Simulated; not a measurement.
bcc Ba was calculated with PBEsol (plane waves, PAW).

Settings: plane-wave cutoff 520 eV, 16×16×16 k mesh, Fermi–Dirac smearing 0.05 eV, scalar-relativistic PAW data made under PBE.

Energies at three volumes about the minimum:

```csv
V (Å³/atom),E − E_lowest (meV/atom)
57.132,0.50
58.298,0.00
59.464,0.82
```

Question: Fit a parabola by hand: where is the minimum, what lattice constant follows, and what is the bulk modulus?

Answer: Slopes: (0.00 − 0.50)/(58.298 − 57.132) = -0.429 and (0.82 − 0.00)/(59.464 − 58.298) = 0.703 meV/Å³. Curvature E″ = 2 × (0.703 − (-0.429))/(59.464 − 57.132) = 0.971 meV/Å⁶. From the middle of the first interval, the slope vanishes at V0 = 57.7150 − (-0.429)/0.971 = 58.157 Å³/atom. B = V0 E″ = 58.157 × 0.971 meV/Å³ × 0.1602 GPa per meV/Å³ = 9.05 GPa. With 2 atoms in the cube, a = (2 × 58.157)^(1/3) = 4.881 Å. The full Birch–Murnaghan fit to all volumes gives V0 = 58.141 Å³/atom and B0 = 9.2 GPa.

Measured, for comparison: bulk modulus 9.3 GPa (corrected for temperature and zero-point phonon effects, sources range from 9.3 to 10.6; as tabulated in Levämäki et al. (2014), arXiv:1402.3671); lattice constant a 4.995 Å (low-temperature or extrapolated to 0 K; zero-point anharmonic expansion removed, sources range from 4.995 to 5.004; as tabulated in Csonka et al. (2009), arXiv:0903.4037). Computed less measured: bulk modulus -1.1 % (-1.1 % to -13 % over the range).
